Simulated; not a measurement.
1T (CdI2-type) SnS2 was calculated with G0W0@r²SCAN (hard PAW, contour deformation, complete-basis limit).

Run with largest k mesh 9×9×4 (not extrapolated in the mesh).

Cell (measured lattice):

```cif
data_S2Sn
_chemical_formula_sum 'Sn1 S2'
_space_group_name_H-M_alt 'P-3m1'
_space_group_IT_number 164
_space_group_name_Hall '-P 3 2"'
_cell_length_a 3.64560
_cell_length_b 3.64560
_cell_length_c 5.89340
_cell_angle_alpha 90.000
_cell_angle_beta 90.000
_cell_angle_gamma 120.000
loop_
_atom_site_label
_atom_site_type_symbol
_atom_site_symmetry_multiplicity
_atom_site_Wyckoff_symbol
_atom_site_fract_x
_atom_site_fract_y
_atom_site_fract_z
_atom_site_occupancy
Sn1 Sn 1 a 0.00000 0.00000 0.00000 1
S1 S 2 d 0.33333 0.66667 0.25000 1
```

### Question
What does this level give for the band gap?

### Answer

- band gap = 2.44 eV

Measured, for comparison: band gap 2.18 eV (temperature not stated, not corrected to a static lattice, indirect; as tabulated in Gonzalez and Oleynik (2016), arXiv:1609.04381).

Note: filled d or f shells below the valence bands can shift G0W0 gaps through exchange with them, which wasn't tested here; the correction to the complete basis was taken at k points off the band edges; cell and atoms aren't relaxed at this level; the gap holds a correction of +0.06 eV to the complete basis, taken at k points off the band edges; the gap is lowered by 0.05 eV for band edges off the mesh, as the parent functional finds them.

Spin–orbit coupling is not included.

The computed numbers hold no vibrational or temperature effects.

Computing time: about 4 core-hours (a rough figure).

The program is an electronic-structure code.
